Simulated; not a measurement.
# SiH₄ (singlet): inputs that go wrong at distance Si1–H5 = 1.610 Å

2 inputs are run for SiH₄ (singlet) as typed; the log has to tell whether the result can be used and what must change.

The runs use an electronic-structure code, Gaussian basis; the settings change from run to run.

### 1 What is computed

The geometry derives from a PBE0/def2-TZVP stationary point (not a proven minimum). One bond is set to the value named and the two fragments are kept rigid.

5 atoms, charge 0, spin multiplicity 1.

Atoms are counted from 1 here; the program's logs count them from 0.

Bond lengths: Si1–H2 1.485 Å, Si1–H3 1.485 Å, Si1–H4 1.485 Å, Si1–H5 1.610 Å. Angles: H2–Si1–H3 109.5°, H2–Si1–H4 109.5°, H2–Si1–H5 109.5°, H3–Si1–H4 109.5°, H3–Si1–H5 109.5°, H4–Si1–H5 109.5°.

### 2 Input 1

File in.yaml:

```yaml
crystal:
  periodic: [false, false, false]
  atoms:
    - {symbol: Si, position_ang: [-0.002275, 0.002279, 0.002261]}
    - {symbol: H, position_ang: [0.853575, 0.861024, 0.859091]}
    - {symbol: H, position_ang: [-0.861828, -0.852142, 0.859707]}
    - {symbol: H, position_ang: [-0.857003, 0.857813, -0.858890]}
    - {symbol: H, position_ang: [0.928655, -0.930200, -0.922915]}
basis:
  gaussian: {orbitals: def2-mTZVP}
magnetization: {spin_polarized: false}
correlation: {method: sc_nevpt2, electrons: all}
```

Command:

```sh
> dft run in.yaml --threads 1 --pin off --events-out ev --progress --plain --max-ram 2393MiB
```

Standard output:

```text
Error: this correlation method needs an active space: name one as the reference
```

Run time: 0.03 s. Hardware: 1 thread of Intel Xeon 6975P-C, shared host.

What is wrong: The run was refused. This method needs an active space and has none. To mend it, add an active_space block.

### 3 Input 2

File in.yaml:

```yaml
crystal:
  periodic: [false, false, false]
  atoms:
    - {symbol: Si, position_ang: [-0.002275, 0.002279, 0.002261]}
    - {symbol: H, position_ang: [0.853575, 0.861024, 0.859091]}
    - {symbol: H, position_ang: [-0.861828, -0.852142, 0.859707]}
    - {symbol: H, position_ang: [-0.857003, 0.857813, -0.858890]}
    - {symbol: H, position_ang: [0.928655, -0.930200, -0.922915]}
basis:
  gaussian: {orbitals: 6-31G}
magnetization: {spin_polarized: false}
correlation: {method: ccsd_t, frozen_orbitals: {Si: 0}}
accuracy: high
output: {forces: true}
```

Launched as before.

Standard output:

```text
Functional definition: HF
  name "HF"
  cite "Fock, Z. Phys. 61, 126 (1930) doi:10.1007/BF01340294"
  parent pbe
  exchange = exact_x
  correlation = 0
Error: "frozen_orbitals" has no count for H
```

It took 0.03 s on 1 thread of Intel Xeon 6975P-C, shared host.

**Diagnosis.** The run was refused. The frozen-orbital counts are incomplete or too large. Cure: leave frozen_orbitals out, or give each element a count that its core has.

### 4 How the runs ended

| input | level | ended | cause | time |
| --- | --- | --- | --- | --- |
| 1 | 'sc_nevpt2'/def2-mTZVP | refused | this method needs an active space and has none | 0.03 s |
| 2 | CCSD(T) on RHF/6-31G | refused | the frozen-orbital counts are incomplete or too large | 0.03 s |

2 refused.
